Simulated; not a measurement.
# N₂: energies up the ladder

Wanted for N₂: energies up the ladder.

Program: an electronic-structure code. Level of theory: the levels named in each step. These are calculated values, not measurements.

## 1. The system as given

Bond lengths: N1–N2 1.098 Å.

As a file:

```xyz
2

N     0.0000    0.0000    0.0000
N     0.0000    0.0000    1.0982
```

## 2. A rough first relaxation, PBE-D4/def2-SVPD

input.yaml

```yaml
crystal:
  periodic: [false, false, false]
  atoms:
    - { symbol: "N", position_ang: [0.0, 0.0, 0.0] }
    - { symbol: "N", position_ang: [0.0, 0.0, 1.0982] }
basis:
  gaussian: { orbitals: def2-SVPD }
hamiltonian:
  xc: pbe
  dispersion: d4
relax:
  f_tol: 0.03
  max_steps: 200
```

The run is started by

```sh
$ dft run input.yaml --threads 2 --pin off --max-ram 5120MiB --backend cpu --events-out ev --progress --plain --runs-dir out
```

After this run come: Relaxation, PBE0-D4/def2-TZVPPD; Frequencies, PBE0-D4/def2-TZVPPD; Single point, PBE-D4/def2-TZVPPD; Single point, r2SCAN-D4/def2-TZVPPD; Single point, B3LYP-D4/def2-TZVPPD; Single point, wB97M-V/def2-TZVPPD; Single point, B2PLYP/def2-TZVPPD; Single point, LDA/def2-TZVPPD; Single point, PBE0-D4/def2-SVPD; Single point, PBE-D4/def2-SVPD; Single point, CCSD(T)/def2-TZVPPD; Single point, CCSD(T)/def2-QZVPPD.

Q: Predict the outcome of this session. Wanted: N1–N2 at PBE0-D4/def2-TZVPPD; frequencies at PBE0-D4/def2-TZVPPD; energy at CCSD(T)/CBS.

The runs gave:

| quantity | value |
| --- | --- |
| N1–N2 at PBE0-D4/def2-TZVPPD | 1.089 Å |
| frequencies at PBE0-D4/def2-TZVPPD | 2485 cm⁻¹ |
| energy at CCSD(T)/CBS | -2977.527 eV |

**Reading.** The geometry at PBE0-D4/def2-TZVPPD gives a rotational constant B of 2.0288 cm⁻¹ for the commonest isotopes; measured is 1.62877 cm⁻¹ (“The spectrum of N2 from 4,500 to 15,700 cm^-1 revisited with PGOPHER”, 2019, arxiv:1905.02528), a miss of +24.6 %. So large a miss can be the level of theory's own, or it may mean another phase, state or a wrong row. No mode is imaginary, so the geometry is a minimum. Against the measured frequency of N2, 2326 cm⁻¹ (300 K; “Phase transitions in natural C-O-H-N-S fluid inclusions - implications for gas mixtures and the behavior of solid H2S at low temperatures”, 2021, pmc:8633383), the calculated 2485 cm⁻¹ is off by +6.8 %. 5 values of this kind are on record in papers (2326 to 2359 cm⁻¹); this one was drawn at random among those near their median. The calculated value is harmonic. These totals serve in differences with atoms or fragments at the same level; alone they don't rank the methods.

**Sources of the measured values.**

From “The spectrum of N2 from 4,500 to 15,700 cm^-1 revisited with PGOPHER”, 2019, arxiv:1905.02528, for the gas of N2: rotational constant 1.62877 ± 0.000000213 cm⁻¹.

From “Phase transitions in natural C-O-H-N-S fluid inclusions - implications for gas mixtures and the behavior of solid H2S at low temperatures”, 2021, pmc:8633383, for the gas of N2 at 300 K: vibrational band 2326 cm⁻¹.

Time and hardware: 13 of the runs behind this (inputs of 2 atoms) took 1.3 to 19 s of wall time each (median 4 s), on 2 threads of Intel Xeon at 2.5 GHz (Skylake/Cascade Lake). Of these: LDA/def2-TZVPPD single point, 1.3 s; PBE-D4/def2-TZVPPD single point, 1.8 s; B3LYP-D4/def2-TZVPPD single point, 2.5 s; wB97M-V/def2-TZVPPD single point, 5.3 s; PBE0-D4/def2-TZVPPD relaxation, 13 s; CCSD(T)/def2-QZVPPD single point, 19 s. Each time covers all that its run computed. The hosts were shared, so the times are rough. The program was a development build.
